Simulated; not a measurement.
# C₅H₁₀: one molecule under many settings, part 2 of 2

Gaussian basis; the settings change from run to run. Earlier steps stand in the parts before.

### Step 6. BHLYP/cc-pVTZ

This run has density fitting with cc-pVTZ-jkfit, D4 dispersion.

The input, in.yaml:

```yaml
crystal:
  periodic: [false, false, false]
  atoms:
    - {symbol: C, position_ang: [-2.570778, -0.159651, -0.619771]}
    - {symbol: C, position_ang: [-1.578902, -0.344249, 0.239951]}
    - {symbol: C, position_ang: [-0.147956, -0.546808, -0.127462]}
    - {symbol: C, position_ang: [0.768977, 0.532313, 0.441647]}
    - {symbol: C, position_ang: [2.230335, 0.295433, 0.104466]}
    - {symbol: H, position_ang: [-3.591483, -0.008269, -0.288010]}
    - {symbol: H, position_ang: [-2.395682, -0.156352, -1.691600]}
    - {symbol: H, position_ang: [-1.799508, -0.336187, 1.306922]}
    - {symbol: H, position_ang: [0.188055, -1.522605, 0.247973]}
    - {symbol: H, position_ang: [-0.048338, -0.580544, -1.217734]}
    - {symbol: H, position_ang: [0.641549, 0.575573, 1.529237]}
    - {symbol: H, position_ang: [0.449306, 1.507376, 0.059601]}
    - {symbol: H, position_ang: [2.868988, 1.079307, 0.517705]}
    - {symbol: H, position_ang: [2.386407, 0.275758, -0.977799]}
    - {symbol: H, position_ang: [2.577231, -0.661800, 0.503975]}
basis:
  gaussian: {orbitals: cc-pVTZ, fitting: {mean_field: cc-pVTZ-jkfit}}
hamiltonian: {xc: {name: BHLYP}, dispersion: d4}
output: {forces: true}
```

The run is started by

```
> dft run in.yaml --threads 2 --pin off --events-out ev --progress --plain --max-ram 32768MiB --backend cpu
```

What it wrote:

```text
Functional definition: BHLYP
  name "BHLYP"
  cite "Becke, J. Chem. Phys. 98, 1372 (1993) doi:10.1063/1.464304"
  cite "Becke, Phys. Rev. A 38, 3098 (1988) doi:10.1103/PhysRevA.38.3098"
  cite "Lee, Yang & Parr, Phys. Rev. B 37, 785 (1988) doi:10.1103/PhysRevB.37.785"
  parameter a = 0.5
  exchange = (1 - a)*b88_x + a*exact_x
  correlation = lyp_c
695 factors; integrals over basis functions are off by at most 7.1e-1 eV
mean field evaluation 1: about -5338.9082 eV, gradient 5.5e1 eV
mean field evaluation 2: about -5341.2157 eV, gradient 4.5e1 eV
mean field evaluation 4: about -5346.2410 eV, gradient 2.6e0 eV
mean field evaluation 8: about -5346.2593 eV, gradient 2.4e-2 eV
mean field -5346.25931819 eV, -196.4714061187 hartree, gradient 2.9e-5 eV, S^2 0.000000; 0 other end points of the search recorded, 0 dependent functions left out
the calculation of the forces begins
reference -5346.25951401 eV, -196.4714133151 hartree; 20, 20 occupied and 270, 270 virtual orbitals, 695 factors
Total energy: -5346.53748376 eV, -196.4816285150 hartree
Atom 0 at    -2.570778    -0.159651    -0.619771 Å, force     0.171905    -0.034079     0.142468 eV/Å
Atom 1 at    -1.578902    -0.344249     0.239951 Å, force    -0.446836     0.082249    -0.048290 eV/Å
Atom 2 at    -0.147956    -0.546808    -0.127462 Å, force     0.126084    -0.221223    -0.153583 eV/Å
Atom 3 at     0.768977     0.532313     0.441647 Å, force    -0.121005     0.213619     0.137434 eV/Å
Atom 4 at     2.230335     0.295433     0.104466 Å, force     0.240118    -0.036657    -0.054030 eV/Å
Atom 5 at    -3.591483    -0.008269    -0.288010 Å, force     0.336033    -0.049395    -0.105545 eV/Å
Atom 6 at    -2.395682    -0.156352    -1.691600 Å, force    -0.060121    -0.001421     0.351681 eV/Å
Atom 7 at    -1.799508    -0.336187     1.306922 Å, force     0.062211    -0.005692    -0.354985 eV/Å
Atom 8 at     0.188055    -1.522605     0.247973 Å, force    -0.102428     0.282574    -0.111437 eV/Å
Atom 9 at    -0.048338    -0.580544    -1.217734 Å, force    -0.027569     0.012939     0.324329 eV/Å
Atom 10 at     0.641549     0.575573     1.529237 Å, force     0.045477    -0.016848    -0.312371 eV/Å
Atom 11 at     0.449306     1.507376     0.059601 Å, force     0.101344    -0.281819     0.107345 eV/Å
Atom 12 at     2.868988     1.079307     0.517705 Å, force    -0.182042    -0.220085    -0.115996 eV/Å
Atom 13 at     2.386407     0.275758    -0.977799 Å, force    -0.044483     0.007672     0.302316 eV/Å
Atom 14 at     2.577231    -0.661800     0.503975 Å, force    -0.098690     0.268167    -0.109337 eV/Å
Dipole moment:     0.077255     0.003915     0.031078 e Å
```

It took 7.5 s on 2 threads, shared host.

Largest force 0.457 eV/Å, dipole 0.40 D.

### Step 7. PBE0/def2-SVPD

Options: charge +1, multiplicity 2, a point charge of 0.50 e beside it, D4 dispersion.

in.yaml, as its differences from that of step 6:

```diff
@@ -19,4 +19,5 @@
 basis:
-  gaussian: {orbitals: cc-pVTZ, fitting: {mean_field: cc-pVTZ-jkfit}}
-hamiltonian: {xc: {name: BHLYP}, dispersion: d4}
-output: {forces: true}
+  gaussian: {orbitals: def2-SVPD, point_charges: [{charge: 0.50, position_ang: [6.497, -0.290, -0.950]}]}
+total_charge: 1
+magnetization: {spin_polarized: true, initial_magnetization: 1}
+hamiltonian: {xc: {name: PBE0}, dispersion: d4}
```

Launched as before.

What it wrote:

```text
Functional definition: PBE0
  name "PBE0"
  cite "Adamo & Barone, J. Chem. Phys. 110, 6158 (1999) doi:10.1063/1.478522"
  cite "Perdew, Burke & Ernzerhof, Phys. Rev. Lett. 77, 3865 (1996) doi:10.1103/PhysRevLett.77.3865"
  parent pbe
  parameter a = 0.25
  parameter kappa = 0.804
  parameter beta = 0.06672455060314922
  exchange = (1 - a)*pbe_x(kappa = kappa, mu = beta*pi^2/3) + a*exact_x
  correlation = pbe_c(beta = beta)
1485 factors; their error is unknown
mean field evaluation 1: about -5315.2364 eV, gradient 4.8e1 eV
mean field evaluation 2: about -5298.6526 eV, gradient 6.9e1 eV
mean field evaluation 4: about -5327.0744 eV, gradient 2.9e0 eV
mean field evaluation 8: about -5327.1433 eV, gradient 1.9e-1 eV
mean field evaluation 16: about -5327.0936 eV, gradient 1.0e-3 eV
mean field -5327.09357448 eV, -195.7670780285 hartree, gradient 2.3e-5 eV, S^2 0.752734; 0 other end points of the search recorded, 0 dependent functions left out
reference -5327.09360794 eV, -195.7670792582 hartree; 20, 19 occupied and 160, 161 virtual orbitals, 1485 factors
Total energy: -5327.28013161 eV, -195.7739338763 hartree
```

It took 15 s on 2 threads, shared host.

⟨S²⟩ 0.753.

### Step 8. PBE/aug-pcseg-2

This run has the search for lower states set to off.

in.yaml, as its differences from that of step 7:

```diff
@@ -19,5 +19,4 @@
 basis:
-  gaussian: {orbitals: def2-SVPD, point_charges: [{charge: 0.50, position_ang: [6.497, -0.290, -0.950]}]}
-total_charge: 1
-magnetization: {spin_polarized: true, initial_magnetization: 1}
-hamiltonian: {xc: {name: PBE0}, dispersion: d4}
+  gaussian: {orbitals: aug-pcseg-2}
+hamiltonian: {xc: {name: PBE}}
+scf: {lower_state_search: off}
```

The run is started by

```
> dft run in.yaml --threads 2 --pin off --events-out ev --progress --plain --max-ram 32768MiB --backend cuda --devices 0, --max-vram 18GiB
```

What it wrote:

```text
Functional definition: PBE
  name "PBE"
  cite "Perdew, Burke & Ernzerhof, Phys. Rev. Lett. 77, 3865 (1996) doi:10.1103/PhysRevLett.77.3865"
  parent pbe
  parameter kappa = 0.804
  parameter beta = 0.06672455060314922
  exchange = pbe_x(kappa = kappa, mu = beta*pi^2/3)
  correlation = pbe_c(beta = beta)
these checks for a lower state are left out or cut short: stability, starts, cluster_reference, orbital_swaps, neighbouring_geometries, increment
1630 factors; their error is unknown
mean field evaluation 1: about -5320.2144 eV, gradient 9.4e1 eV
mean field evaluation 2: about -5241.6752 eV, gradient 1.8e2 eV
mean field evaluation 4: about -5339.8506 eV, gradient 3.1e1 eV
mean field evaluation 8: about -5342.2628 eV, gradient 3.9e-1 eV
mean field evaluation 16: about -5342.1888 eV, gradient 6.2e-4 eV
mean field -5342.18876415 eV, -196.3218160169 hartree, gradient 2.2e-6 eV, S^2 0.000000; 0 other end points of the search recorded, 0 dependent functions left out
reference -5342.18884353 eV, -196.3218189340 hartree; 20, 20 occupied and 440, 440 virtual orbitals, 1630 factors
Total energy: -5342.18884353 eV, -196.3218189340 hartree
Checks for a lower state left out: stability, starts, cluster_reference, orbital_swaps, neighbouring_geometries, increment
```

Wall time 6.5 s (1 × H100 (card shared with other runs) with 2 threads, shared host); peak host memory 0.92 GiB.

### Step 9. wB97X/aug-cc-pVTZ

Set apart from the defaults: atoms shaken by 0.03 Å.

The input, in.yaml:

```yaml
crystal:
  periodic: [false, false, false]
  atoms:
    - {symbol: C, position_ang: [-2.574045, -0.178090, -0.621633]}
    - {symbol: C, position_ang: [-1.583201, -0.291614, 0.279478]}
    - {symbol: C, position_ang: [-0.143111, -0.506249, -0.068412]}
    - {symbol: C, position_ang: [0.764147, 0.503128, 0.426682]}
    - {symbol: C, position_ang: [2.218447, 0.296438, 0.085647]}
    - {symbol: H, position_ang: [-3.592323, 0.025751, -0.263112]}
    - {symbol: H, position_ang: [-2.352684, -0.125848, -1.703122]}
    - {symbol: H, position_ang: [-1.790428, -0.367799, 1.361246]}
    - {symbol: H, position_ang: [0.223158, -1.545025, 0.278927]}
    - {symbol: H, position_ang: [-0.068917, -0.548675, -1.175499]}
    - {symbol: H, position_ang: [0.659613, 0.567129, 1.536106]}
    - {symbol: H, position_ang: [0.422393, 1.510989, 0.049700]}
    - {symbol: H, position_ang: [2.829130, 1.094923, 0.485472]}
    - {symbol: H, position_ang: [2.385640, 0.241852, -0.978127]}
    - {symbol: H, position_ang: [2.559952, -0.633423, 0.526206]}
basis:
  gaussian: {orbitals: aug-cc-pVTZ}
hamiltonian: {xc: {name: wB97X}}
```

Launched as before.

What it wrote:

```text
Functional definition: wB97X
  name "wB97X"
  cite "Chai & Head-Gordon, J. Chem. Phys. 128, 084106 (2008) doi:10.1063/1.2834918"
  cite "Becke, J. Chem. Phys. 107, 8554 (1997) doi:10.1063/1.475007"
  parameter omega = 0.3/bohr
  parameter cx = 0.157706
  parameter cx1 = 0.726479
  parameter cx2 = 1.04760
  parameter cx3 = -5.70635
  parameter cx4 = 13.2794
  parameter css1 = -4.33879
  parameter css2 = 18.2308
  parameter css3 = -31.7430
  parameter css4 = 17.2901
  parameter cos1 = 2.37031
  parameter cos2 = -11.3995
  parameter cos3 = 6.58405
  parameter cos4 = -3.78132
  # The coefficients of nought are those of the uniform gas.
  exchange = spin_sum(e_x_unif_sr(omega)*poly(b97_u_x, 1 - cx, cx1, cx2, cx3, cx4)) + cx*exact_x_sr(omega)
      + exact_x_lr(omega)
  correlation = spin_sum(e_c_pw_same_spin*poly(b97_u_same, 1, css1, css2, css3, css4))
      + integral(e_c_pw_opposite_spin*poly(b97_u_opposite, 1, cos1, cos2, cos3, cos4))
1625 factors; their error is unknown
713 factors; integrals over basis functions are off by at most 2.8e-5 eV
mean field evaluation 1: about -5340.8815 eV, gradient 5.5e1 eV
mean field evaluation 2: about -5344.5089 eV, gradient 3.9e1 eV
mean field evaluation 4: about -5348.0624 eV, gradient 2.3e0 eV
mean field evaluation 8: about -5348.0797 eV, gradient 1.4e-1 eV
mean field evaluation 16: about -5348.0415 eV, gradient 1.6e-4 eV
mean field -5348.04146750 eV, -196.5368988978 hartree, gradient 6.1e-5 eV, S^2 0.000000; 0 other end points of the search recorded, 0 dependent functions left out
reference -5348.04140746 eV, -196.5368966916 hartree; 20, 20 occupied and 440, 440 virtual orbitals, 1625 factors
Total energy: -5348.04140746 eV, -196.5368966916 hartree
```

Wall time 6.5 s (1 × H100 (card shared with other runs) with 2 threads, shared host); peak host memory 0.99 GiB.

### Step 10. The runs in one table

```
             level  charge  multiplicity               geometry  functions  energy (eV)   time
 B3LYP5/def2-TZVPP       0             1                relaxed        295    -5346.267  9.6 s
      SPW92/6-31G*       1             2                 shaken         95    -5247.168  9.1 s
r2SCAN0/def2-TZVPP      -1             2                relaxed        295    -5343.767   92 s
       PBE/cc-pVDZ       0             1                relaxed        120    -5340.464  3.4 s
     BHLYP/cc-pVTZ       0             1                relaxed        290    -5346.537  7.5 s
    PBE0/def2-SVPD       1             2  relaxed, point charge        180    -5327.280   15 s
   PBE/aug-pcseg-2       0             1                relaxed        460    -5342.189  6.5 s
 wB97X/aug-cc-pVTZ       0             1                 shaken        460    -5348.041  6.5 s
```

### Step 11. Results

The summary covers parts 1 to 2.

| quantity | value |
| --- | --- |
| runs | 8 |
| quickest | PBE/cc-pVDZ, 3.4 s |
| slowest | r2SCAN0/def2-TZVPP, 92 s |
| spread of total energies, same state and geometry | 6.1 eV |

r2SCAN0/def2-TZVPP took 27 times as long as PBE/cc-pVDZ. The jobs differ in tasks and options as well as level. Total energies at one charge and spin differ by 6 eV between levels, so only differences within one level mean anything. At the PBE0-D4/def2-TZVP geometry and in the same state, runs without warnings or point charges leave forces up to 0.46 eV/Å (BHLYP/cc-pVTZ).

Hardware for the timed runs behind this: 2 threads (processor not recorded), plus one NVIDIA H100 GPU for 2 of the runs. Some GPUs were shared, and the program was a development build.
